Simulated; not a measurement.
We consider 1T (CdI2-type) TiSe₂ (undistorted form, which takes a superstructure on cooling), described by r²SCAN+rVV10 (PAW).

Run with plane-wave cutoff 500 eV, 12×12×6 k mesh (along the axes of the cell as run), Fermi–Dirac smearing 0.05 eV, scalar-relativistic PAW data made under PBE.

Computed at the level's own relaxed cell.

Give the computed volume per atom, equilibrium lattice constant a and lattice parameter c.


* **volume per atom**: 22.01 Å³/atom
* **equilibrium lattice constant a**: 3.542 Å
* **lattice parameter c**: 6.078 Å

Measured, for comparison: lattice constant a 3.536 Å (temperature not stated, not corrected to a static lattice; as tabulated in Björkman (2014), arXiv:1406.2436); lattice parameter c 5.996 Å (temperature not stated, zero-point anharmonic expansion removed (computed with revB86b-DF2); no thermal correction; as tabulated in Björkman (2014), arXiv:1406.2436). Computed (rounded) less measured: lattice constant a +0.2 %, lattice parameter c +1.4 %.
